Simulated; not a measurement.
**Question.** SiC (4H polytype, P6_3mc) is relaxed with DFT-PBE with PAW potentials. What lattice parameters of the conventional cell result?

**Answer.** a = 3.094 Å, c = 10.129 Å.

**Question.** Give the free coordinates with the occupied sites.

**Answer.** In one choice of origin and axes:

```csv
atom,site,symmetry,x,y,z
Si,2b,3m.,0.3333,0.6667,0.4378
Si,2a,3m.,0.0000,0.0000,0.1879
C,2b,3m.,0.3333,0.6667,0.2498
C,2a,3m.,0.0000,0.0000,0.0004
```

**Question.** Is it a metal or does it have a gap at this level?

**Answer.** A gap of 2.22 eV, indirect.

Measured, for comparison: gap (eV) 3.26 [temperature not stated; as given in Daiki Deguchi, Kazunori Sato, Hiori Kino et al., Japanese Journal of Applied Physics (2016), arXiv:1512.06930] against 2.22. The calculation is for a static lattice.

The PBE relaxation kept the symmetry of its start.

Potentials: the earlier of the program's two PAW sets.
